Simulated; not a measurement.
Rock-salt NaBr was calculated with HSE06 (plane waves, PAW).

Run with plane-wave cutoff 460 eV, 8×8×8 k mesh, Fermi–Dirac smearing 0.01 eV, scalar-relativistic PAW data made under PBE.

The direct gap at Γ against volume; x = 100 ln(V/26.854 Å³). One gap is withheld.

```csv
V (Å³/atom),x,gap (eV)
25.512,-5.13,5.512
26.162,-2.61,5.428
26.854,0.00,5.343
27.526,2.47,5.267
28.197,4.88,?
```

**Question.** Fit a straight line to the rows shown, give the volume deformation potential and predict the withheld gap.

**Answer.** Means of the 4 rows: x̄ = -1.317, ȳ = 5.3875 eV. Σ(x − x̄)(y − ȳ) = -1.0420 and Σ(x − x̄)² = 32.287, so the slope is -0.0323 eV per unit of x, and dE_g/d ln V = -3.2 eV. At x = 4.88: 5.3875 + (-0.0323) × (4.88 − (-1.317)) = 5.187 eV. The run gives 5.195 eV, 0.008 eV above the line, as the curve bends the same way over all rows.

Measured, for comparison: band gap 7.1 eV (temperature not stated, no zero-point or thermal correction; as tabulated in Aguado et al. (1998), arXiv:cond-mat/9809176).

Spin–orbit coupling is not included.
